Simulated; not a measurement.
According to the unnamed program at the PBE level (PAW), PtS₂ in the CdI2 type structure (P-3m1) relaxes to a = 3.577 Å, c = 6.466 Å. Pt has 6 nearest neighbours from 2.40 Å (octahedral); S has 3 nearest neighbours from 2.40 Å (trigonal pyramidal). Its formation energy from the elements is -0.38 eV/atom, with no fitted shifts.

It is gapped at this level: 1.46 eV (indirect).

Measured, for comparison: gap (eV) 0.70 [bulk, cited; temperature not stated; as given in Two-dimensional noble-metal chalcogenides and phosphochalcogenides, Angew. Chem. Int. Ed. (2020), anie201914886, PMC7463173] against 1.46 (no spin–orbit coupling); a (Å) 3.542 [temperature not stated; as given in Torbjörn Björkman, The Journal of Chemical Physics (2014), arXiv:1406.2436] against 3.577; c (Å) 5.036 [temperature not stated; as given in Torbjörn Björkman, The Journal of Chemical Physics (2014), arXiv:1406.2436] against 6.466 (so far off that another phase or state, or a fault of the measured value, is possible). The calculation is for a static lattice.

The cell was relaxed with PBE under the symmetry of its start. No spin polarisation was allowed. The volume lies over 15 % above that of the usual cell of this phase: another minimum, or an error of the functional. A crystal of weakly bound layers computed without a dispersion correction: the cell and the soft elastic constants depend strongly on that. The references are the lowest solids computed at this level, not always the standard phases. Spin–orbit coupling is left out wherever it is not named.

Potentials: the later of the program's two PAW sets.
